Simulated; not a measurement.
According to the unnamed program at the LDA level (PAW), YB$_{2}$ in the hexagonal phase (P6/mmm; Y on 1a, B on 2d) relaxes to a = 3.247 Å, c = 3.799 Å. Against the elements it lies at -0.64 eV/atom, with no fitted shifts.

Electronic character: metallic (no gap).

An equation-of-state fit gives a bulk modulus of 1800 kbar. The relaxed-ion elastic constants in GPa are C11 = 388, C12 = 54.1, C13 = 92.4, C33 = 366, C44 = 178. The elastic constants imply a Debye temperature near 805 K. The highest mode at Γ lies at 627 cm⁻¹.

Measured, for comparison: ΔH_f (eV/atom) -0.37 [room temperature; 298 K; as given in Amanda Wang, Ryan Kingsbury, Matthew McDermott et al., Scientific Reports (2021), doi:10.1038/s41598-021-94550-5] against -0.64. The calculation is for a static lattice.

The workflow started from a Materials Project entry (that database holds measured and hypothetical structures alike); the Crystallography Open Database files this formula in space group No. 191, but the cells were not matched. Its standing as an ambient phase is unchecked. The cell was relaxed with LDA under the symmetry of its start; of distortions, only those at the zone centre were tested. The run is not spin-polarised. As this level gives no gap, shear constants depend on the k-mesh and smearing (Fermi–Dirac, 0.1 eV here). As this level gives no gap, phonon frequencies hold no LO–TO term and depend on the k-mesh and smearing (Fermi–Dirac, 0.1 eV here). On the denser mesh and wider smearing of the elastic run this cell carries a stress of 0.4 GPa. The references are the lowest solids computed at this level, not always the standard phases. Scalar-relativistic: spin–orbit coupling is off unless named, which matters more the heavier the elements.

Potentials: the later of the program's two PAW sets.
